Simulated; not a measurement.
**C₃H₇FO: single points with varied inputs**

Aim: run C₃H₇FO under a spread of inputs, and see what each costs and gives.

Program: an electronic-structure code, Gaussian basis. Level of theory: the settings change from run to run. These are calculated values, not measurements.

## 1. The relaxed structure

The geometry comes from an earlier relaxation with PBE0-D4 in a triple-zeta def2 set; it is a stationary point, not always the lowest conformer.

SMILES `CC(C)(O)F`, 12 atoms, charge 0, spin multiplicity 1.

Atoms are counted from 1 here; the program's logs count them from 0.

Bond lengths: C1–C2 1.513 Å, C1–H6 1.090 Å, C1–H7 1.093 Å, C1–H8 1.091 Å, C2–C3 1.507 Å, C2–O4 1.382 Å, C2–F5 1.401 Å, C3–H9 1.090 Å, C3–H10 1.090 Å, C3–H11 1.090 Å, O4–H12 0.962 Å. Angles: C2–C1–H6 110.6°, C2–C1–H7 109.9°, C2–C1–H8 110.1°, H6–C1–H7 108.2°, H6–C1–H8 109.1°, H7–C1–H8 109.0°, C1–C2–C3 114.3°, C1–C2–O4 112.4°, C1–C2–F5 106.4°, C3–C2–O4 107.7°, C3–C2–F5 107.6°, O4–C2–F5 108.1°, C2–C3–H9 110.1°, C2–C3–H10 109.2°, C2–C3–H11 110.1°, H9–C3–H10 109.2°, H9–C3–H11 109.3°, H10–C3–H11 108.9° and more.

## 2. r2SCAN/aug-pcseg-2

This run has unrestricted orbitals, rVV10 dispersion, high accuracy.

Contents of in.yaml:

```yaml
crystal:
  periodic: [false, false, false]
  atoms:
    - {symbol: C, position_ang: [-1.200907, 0.364242, -0.222499]}
    - {symbol: C, position_ang: [0.295589, 0.145414, -0.246605]}
    - {symbol: C, position_ang: [0.855801, -0.456895, 1.016212]}
    - {symbol: O, position_ang: [0.695829, -0.648110, -1.305519]}
    - {symbol: F, position_ang: [0.877236, 1.409424, -0.405985]}
    - {symbol: H, position_ang: [-1.479090, 1.019333, 0.603541]}
    - {symbol: H, position_ang: [-1.522953, 0.835824, -1.154579]}
    - {symbol: H, position_ang: [-1.717212, -0.590059, -0.110966]}
    - {symbol: H, position_ang: [0.634831, 0.186585, 1.867628]}
    - {symbol: H, position_ang: [1.936229, -0.560179, 0.914688]}
    - {symbol: H, position_ang: [0.420482, -1.441937, 1.187152]}
    - {symbol: H, position_ang: [0.281266, -0.318842, -2.109269]}
basis:
  gaussian: {orbitals: aug-pcseg-2}
magnetization: {spin_polarized: true, initial_magnetization: 0}
hamiltonian: {xc: {name: r2SCAN}, dispersion: rvv10}
accuracy: high
output: {forces: true}
```

Started as:

```console
> dft run in.yaml --threads 4 --pin off --events-out ev --progress --plain --max-ram 10444MiB
```

What it wrote (excerpt; [...] marks lines left out):

```text
Functional definition: r2SCAN+rVV10
  name "r2SCAN+rVV10"
  cite "Furness, Kaplan, Ning, Perdew & Sun, J. Phys. Chem. Lett. 11, 8208 (2020) doi:10.1021/acs.jpclett.0c02405"
  cite "Furness, Kaplan, Ning, Perdew & Sun, J. Phys. Chem. Lett. 11, 9248 (2020) doi:10.1021/acs.jpclett.0c03077"
  cite "Vydrov & Van Voorhis, J. Chem. Phys. 133, 244103 (2010) doi:10.1063/1.3521275"
  cite "Sabatini, Gorni & de Gironcoli, Phys. Rev. B 87, 041108(R) (2013) doi:10.1103/PhysRevB.87.041108"
  cite "Ning et al., Phys. Rev. B 106, 075422 (2022) doi:10.1103/PhysRevB.106.075422"
  parent "r2scan"
[...]
5831 factors; integrals over basis functions are off by at most 3.6e-9 eV
[...]
mean field -7987.13874967 eV, -293.5219351732 hartree, gradient 1.5e-8 eV, S^2 0.000000; 0 other end points of the search recorded, 0 dependent functions left out
[...]
reference -7987.13875677 eV, -293.5219354341 hartree; 21, 21 occupied and 370, 370 virtual orbitals, 5831 factors
Total energy: -7987.13875677 eV, -293.5219354341 hartree
Atom 0 at    -1.200907     0.364242    -0.222499 Å, force    -0.133754     0.023170     0.006414 eV/Å
Atom 1 at     0.295589     0.145414    -0.246605 Å, force    -0.240855    -0.196033     0.228974 eV/Å
Atom 2 at     0.855801    -0.456895     1.016212 Å, force     0.056021    -0.047956     0.102567 eV/Å
Atom 3 at     0.695829    -0.648110    -1.305519 Å, force     0.127565    -0.200050    -0.208813 eV/Å
Atom 4 at     0.877236     1.409424    -0.405985 Å, force     0.179163     0.388175    -0.047383 eV/Å
Atom 5 at    -1.479090     1.019333     0.603541 Å, force     0.011557    -0.013344    -0.018869 eV/Å
Atom 6 at    -1.522953     0.835824    -1.154579 Å, force     0.016605    -0.012013     0.017047 eV/Å
Atom 7 at    -1.717212    -0.590059    -0.110966 Å, force     0.017270     0.024930    -0.002279 eV/Å
Atom 8 at     0.634831     0.186585     1.867628 Å, force     0.004006    -0.015239    -0.033480 eV/Å
Atom 9 at     1.936229    -0.560179     0.914688 Å, force    -0.028649     0.003513    -0.001748 eV/Å
Atom 10 at     0.420482    -1.441937     1.187152 Å, force     0.011026     0.027001    -0.007396 eV/Å
Atom 11 at     0.281266    -0.318842    -2.109269 Å, force    -0.019955     0.017846    -0.035033 eV/Å
Dipole moment:    -0.379066    -0.121495     0.032359 e Å
```

Wall time 2.3 min (4 threads of Arm Neoverse V1, shared host); peak memory 5.8 GiB.

Largest force 0.430 eV/Å, dipole 1.92 D, ⟨S²⟩ 0.000.

## 3. SVWN5/aug-cc-pVDZ

Options: unrestricted orbitals.

Changes to in.yaml since step 2:

```diff
@@ -16,6 +16,5 @@
 basis:
-  gaussian: {orbitals: aug-pcseg-2}
+  gaussian: {orbitals: aug-cc-pVDZ}
 magnetization: {spin_polarized: true, initial_magnetization: 0}
-hamiltonian: {xc: {name: r2SCAN}, dispersion: rvv10}
-accuracy: high
+hamiltonian: {xc: {name: SVWN5}}
 output: {forces: true}
```

Same command.

What it wrote (excerpt; [...] marks lines left out):

```text
Functional definition: SVWN5
  name "SVWN5"
  cite "Dirac, Proc. Camb. Phil. Soc. 26, 376 (1930) doi:10.1017/S0305004100016108"
  cite "Slater, Phys. Rev. 81, 385 (1951) doi:10.1103/PhysRev.81.385"
  cite "Vosko, Wilk & Nusair, Can. J. Phys. 58, 1200 (1980) doi:10.1139/p80-159"
[...]
1509 factors; their error is unknown
[...]
mean field -7928.39531105 eV, -291.3631536218 hartree, gradient 2.1e-5 eV, S^2 0.000000; 0 other end points of the search recorded, 0 dependent functions left out
[...]
reference -7928.39538232 eV, -291.3631562408 hartree; 21, 21 occupied and 157, 157 virtual orbitals, 1509 factors
Total energy: -7928.39538232 eV, -291.3631562408 hartree
Atom 0 at    -1.200907     0.364242    -0.222499 Å, force     0.654493    -0.082622    -0.031302 eV/Å
Atom 1 at     0.295589     0.145414    -0.246605 Å, force    -0.279591    -0.348333     0.231597 eV/Å
Atom 2 at     0.855801    -0.456895     1.016212 Å, force    -0.234685     0.261219    -0.553548 eV/Å
Atom 3 at     0.695829    -0.648110    -1.305519 Å, force     0.374969    -0.278266     0.622109 eV/Å
Atom 4 at     0.877236     1.409424    -0.405985 Å, force     0.133753     0.311979    -0.033546 eV/Å
Atom 5 at    -1.479090     1.019333     0.603541 Å, force    -0.120956     0.338382     0.422994 eV/Å
Atom 6 at    -1.522953     0.835824    -1.154579 Å, force    -0.135602     0.236118    -0.465905 eV/Å
Atom 7 at    -1.717212    -0.590059    -0.110966 Å, force    -0.237494    -0.490889     0.060543 eV/Å
Atom 8 at     0.634831     0.186585     1.867628 Å, force    -0.123099     0.338526     0.407021 eV/Å
Atom 9 at     1.936229    -0.560179     0.914688 Å, force     0.540346    -0.048536    -0.079827 eV/Å
Atom 10 at     0.420482    -1.441937     1.187152 Å, force    -0.229436    -0.491607     0.067242 eV/Å
Atom 11 at     0.281266    -0.318842    -2.109269 Å, force    -0.342697     0.254029    -0.647378 eV/Å
Dipole moment:    -0.383166    -0.121148     0.036745 e Å
```

It took 2 s on 4 threads of Arm Neoverse V1, shared host.

Largest force 0.778 eV/Å, dipole 1.94 D, ⟨S²⟩ 0.000.

## 4. RPBE/pcseg-2

This run has relativity set to none.

Changes to in.yaml since step 3:

```diff
@@ -16,5 +16,3 @@
 basis:
-  gaussian: {orbitals: aug-cc-pVDZ}
-magnetization: {spin_polarized: true, initial_magnetization: 0}
-hamiltonian: {xc: {name: SVWN5}}
-output: {forces: true}
+  gaussian: {orbitals: pcseg-2}
+hamiltonian: {xc: {name: RPBE}, pseudopotentials: {relativity: none}}
```

Same command.

What it wrote:

```text
Functional definition: RPBE
  name "RPBE"
  cite "Hammer, Hansen & Nørskov, Phys. Rev. B 59, 7413 (1999) doi:10.1103/PhysRevB.59.7413"
  cite "Perdew, Burke & Ernzerhof, Phys. Rev. Lett. 77, 3865 (1996) doi:10.1103/PhysRevLett.77.3865"
  parameter kappa = 0.804
  parameter beta = 0.06672455060314922
  exchange = rpbe_x(kappa = kappa, mu = beta*pi^2/3)
  correlation = pbe_c(beta = beta)
1153 factors; their error is unknown
mean field evaluation 1: about -7978.0621 eV, gradient 8.3e1 eV
mean field evaluation 2: about -7954.5363 eV, gradient 1.3e2 eV
mean field evaluation 4: about -7992.4262 eV, gradient 1.1e1 eV
mean field evaluation 8: about -7992.6412 eV, gradient 2.8e-1 eV
mean field evaluation 16: about -7992.5764 eV, gradient 3.5e-4 eV
mean field -7992.57642500 eV, -293.7217660560 hartree, gradient 6.4e-5 eV, S^2 0.000000; 0 other end points of the search recorded, 0 dependent functions left out
reference -7992.57647268 eV, -293.7217678079 hartree; 21, 21 occupied and 227, 227 virtual orbitals, 1153 factors
Total energy: -7992.57647268 eV, -293.7217678079 hartree
```

Wall time 1.8 s (4 threads of Arm Neoverse V1, shared host).

## 5. BLYP/def2-mTZVP

This run has D4 dispersion, high accuracy.

Changes to in.yaml since step 4:

```diff
@@ -16,3 +16,5 @@
 basis:
-  gaussian: {orbitals: pcseg-2}
-hamiltonian: {xc: {name: RPBE}, pseudopotentials: {relativity: none}}
+  gaussian: {orbitals: def2-mTZVP}
+hamiltonian: {xc: {name: BLYP}, dispersion: d4}
+accuracy: high
+output: {forces: true}
```

The command is unchanged.

What it wrote (excerpt; [...] marks lines left out):

```text
Functional definition: BLYP
  name "BLYP"
  cite "Becke, Phys. Rev. A 38, 3098 (1988) doi:10.1103/PhysRevA.38.3098"
  cite "Lee, Yang & Parr, Phys. Rev. B 37, 785 (1988) doi:10.1103/PhysRevB.37.785"
[...]
2580 factors; integrals over basis functions are off by at most 3.8e-9 eV
[...]
mean field -7989.92825613 eV, -293.6244476451 hartree, gradient 3.4e-8 eV, S^2 0.000000; 0 other end points of the search recorded, 0 dependent functions left out
[...]
reference -7989.92831507 eV, -293.6244498109 hartree; 21, 21 occupied and 100, 100 virtual orbitals, 2580 factors
Total energy: -7990.36927098 eV, -293.6406546416 hartree
Atom 0 at    -1.200907     0.364242    -0.222499 Å, force    -0.314389     0.023759     0.042853 eV/Å
Atom 1 at     0.295589     0.145414    -0.246605 Å, force    -0.498495    -0.405573     0.471339 eV/Å
Atom 2 at     0.855801    -0.456895     1.016212 Å, force     0.103589    -0.145458     0.259643 eV/Å
Atom 3 at     0.695829    -0.648110    -1.305519 Å, force     0.637680    -0.923634    -0.183502 eV/Å
Atom 4 at     0.877236     1.409424    -0.405985 Å, force     0.583563     1.299493    -0.130851 eV/Å
Atom 5 at    -1.479090     1.019333     0.603541 Å, force    -0.093870     0.116968     0.137183 eV/Å
Atom 6 at    -1.522953     0.835824    -1.154579 Å, force    -0.093637     0.087519    -0.155387 eV/Å
Atom 7 at    -1.717212    -0.590059    -0.110966 Å, force    -0.128680    -0.147816     0.018145 eV/Å
Atom 8 at     0.634831     0.186585     1.867628 Å, force    -0.017025     0.086518     0.167576 eV/Å
Atom 9 at     1.936229    -0.560179     0.914688 Å, force     0.191514    -0.036399     0.021229 eV/Å
Atom 10 at     0.420482    -1.441937     1.187152 Å, force    -0.052560    -0.182718     0.073340 eV/Å
Atom 11 at     0.281266    -0.318842    -2.109269 Å, force    -0.317691     0.227340    -0.721568 eV/Å
Dipole moment:    -0.372228    -0.118931     0.027200 e Å
```

Wall time 4.4 s (4 threads of Arm Neoverse V1, shared host).

Largest force 1.431 eV/Å, dipole 1.88 D.

## 6. r2SCAN/STO-3G

Options: rVV10 dispersion, the search for lower states set to off.

Changes to in.yaml since step 5:

```diff
@@ -16,5 +16,5 @@
 basis:
-  gaussian: {orbitals: def2-mTZVP}
-hamiltonian: {xc: {name: BLYP}, dispersion: d4}
-accuracy: high
+  gaussian: {orbitals: STO-3G}
+hamiltonian: {xc: {name: r2SCAN}, dispersion: rvv10}
+scf: {lower_state_search: off}
 output: {forces: true}
```

Same command.

What it wrote (excerpt; [...] marks lines left out):

```text
Functional definition: r2SCAN+rVV10
  name "r2SCAN+rVV10"
  cite "Furness, Kaplan, Ning, Perdew & Sun, J. Phys. Chem. Lett. 11, 8208 (2020) doi:10.1021/acs.jpclett.0c02405"
  cite "Furness, Kaplan, Ning, Perdew & Sun, J. Phys. Chem. Lett. 11, 9248 (2020) doi:10.1021/acs.jpclett.0c03077"
  cite "Vydrov & Van Voorhis, J. Chem. Phys. 133, 244103 (2010) doi:10.1063/1.3521275"
  cite "Sabatini, Gorni & de Gironcoli, Phys. Rev. B 87, 041108(R) (2013) doi:10.1103/PhysRevB.87.041108"
  cite "Ning et al., Phys. Rev. B 106, 075422 (2022) doi:10.1103/PhysRevB.106.075422"
  parent "r2scan"
[...]
461 factors; integrals over basis functions are off by at most 4.0e-5 eV
[...]
mean field -7877.37217955 eV, -289.4880881238 hartree, gradient 8.0e-7 eV, S^2 0.000000; 0 other end points of the search recorded, 0 dependent functions left out
[...]
Atom 4 at     0.877236     1.409424    -0.405985 Å, force     0.638527     1.562669    -0.086994 eV/Å
Atom 5 at    -1.479090     1.019333     0.603541 Å, force    -0.145787     0.160322     0.272453 eV/Å
Atom 6 at    -1.522953     0.835824    -1.154579 Å, force    -0.096638     0.093203    -0.228797 eV/Å
Atom 7 at    -1.717212    -0.590059    -0.110966 Å, force    -0.275697    -0.244385     0.048209 eV/Å
Atom 8 at     0.634831     0.186585     1.867628 Å, force    -0.066527     0.173696     0.267432 eV/Å
Atom 9 at     1.936229    -0.560179     0.914688 Å, force     0.335501    -0.055522     0.013134 eV/Å
Atom 10 at     0.420482    -1.441937     1.187152 Å, force    -0.081453    -0.326231     0.170511 eV/Å
Atom 11 at     0.281266    -0.318842    -2.109269 Å, force    -1.720549     1.584066    -2.419790 eV/Å
Dipole moment:    -0.265552    -0.001784    -0.028072 e Å
Checks for a lower state left out: stability, starts, cluster_reference, orbital_swaps, neighbouring_geometries, increment
```

Wall time 1.7 s (4 threads of Arm Neoverse V1, shared host).

Largest force 4.973 eV/Å, dipole 1.28 D.

(Part 1 of 2 ends here.)
